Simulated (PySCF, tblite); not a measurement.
**CH3CH2CH2CHFCH3: infrared bands and NMR shifts**

Aim: predict the infrared bands and NMR shifts of CH3CH2CH2CHFCH3 (`CCC[C@@H](C)F`).

Programs: tblite 0.8.0 and PySCF 2.14.0, with density-fitted response routines of our own. Each step states its level of theory. These are calculated values for one molecule in the gas phase, unless marked as measured. Atoms count from 0, in the outputs and in this text.

**1. Starting geometry**

17 atoms, charge 0, multiplicity 1; geometry from: GFN2-xTB.

Bonds of the start (Å): C0–C1 1.52, C1–C2 1.53, C2–C3 1.53, C3–C4 1.52, C3–F5 1.39, C0–H6 1.09, C0–H7 1.09, C0–H8 1.09, C1–H9 1.09, C1–H10 1.09, C2–H11 1.09, C2–H12 1.09, C3–H13 1.10, C4–H14 1.09, C4–H15 1.09, C4–H16 1.09.

**2. Vibrational analysis with GFN2-xTB**

The job: settings as JSON, then the geometry in Å.

```
{"job": {"kind": "ir", "xc": "GFN2-xTB", "basis": "xTB"}, "charge": 0, "multiplicity": 1}
C      2.512440     0.033594    -0.251626
C      1.293708    -0.119004     0.649336
C     -0.009883     0.069140    -0.125671
C     -1.236487    -0.075940     0.770142
C     -2.546089     0.149403     0.029457
F     -1.252699    -1.356799     1.302845
H      3.427043    -0.107355     0.319189
H      2.490988    -0.702518    -1.052279
H      2.536736     1.025728    -0.698103
H      1.294896    -1.111697     1.103257
H      1.342185     0.616561     1.456137
H     -0.033536     1.062018    -0.578416
H     -0.068422    -0.672698    -0.924974
H     -1.159059     0.595346     1.636366
H     -2.578580     1.161007    -0.364253
H     -3.385923     0.002422     0.704484
H     -2.634317    -0.557177    -0.792521
```

**Question.** This job is followed by: GIAO PBE0/pcSseg-1 NMR shielding, non-relativistic, gas phase. Predict these results of the whole session: strongest single infrared mode (GFN2-xTB); zero-point energy (GFN2-xTB); 13C shifts against TMS (PBE0/pcSseg-1); 1H shifts against TMS (PBE0/pcSseg-1, means over atoms taken as alike); 19F shifts against CFCl3 (PBE0/pcSseg-1).

**Answer**, as computed:

| quantity | value |
| --- | --- |
| strongest single infrared mode (GFN2-xTB) | 3029 cm⁻¹, 60 km/mol |
| zero-point energy (GFN2-xTB) | 94.5 kcal/mol |
| 13C shifts against TMS (PBE0/pcSseg-1) | 94.1, 44.7, 24.7, 24.5, 16.9 ppm |
| 1H shifts against TMS (PBE0/pcSseg-1, means over atoms taken as alike) | 4.64, 1.95, 1.48, 1.36, 1.25, 1.13, 1.06 ppm |
| 19F shifts against CFCl3 (PBE0/pcSseg-1) | -210.7 ppm |
| measured, and computed on the same scale | F5 δ -172.8, -210.7 ppm |

No mode is imaginary among the 45: a minimum at this level. The strongest single mode, at 3029 cm⁻¹, moves mainly H8. GFN2-xTB is a fitted tight-binding method: band positions and strengths are rough. Its intensities can rank the bands wrongly. The most deshielded carbon is C3 (sp3 CH bonded to F), at 94.1 ppm: deshielded by the electronegative neighbour. The most deshielded hydrogen is H13 (hydrogen on an sp3 CH bonded to F), at 4.64 ppm: its carbon carries F, which withdraws density. At PBE0/pcSseg-1: Shielding is most anisotropic at C3 (span 81 ppm, paramagnetic term -150 ppm). The one measured 19F shift is missed by -37.9 ppm (computed less measured, unscaled). Vibration, temperature and solvent are missing from the calculation, and it holds one conformer, so part of the miss against the measured shifts is not the functional's.

**Sources of the measured values.**

From G. Saielli, R. Bini, A. Bagno, Computational 19F NMR. 2. Organic compounds, RSC Adv. 2014, ESI (exp. from Berger-Braun-Kalinowski 1994 and Everett 1995): 19F shift of F5 against CFCl3 (phase not stated) -172.8 ppm.

Run time: one of the runs behind this, the PBE0/pcSseg-1 NMR shielding run (17 atoms in its input), needed 18 s of wall time on one thread (processor not recorded).
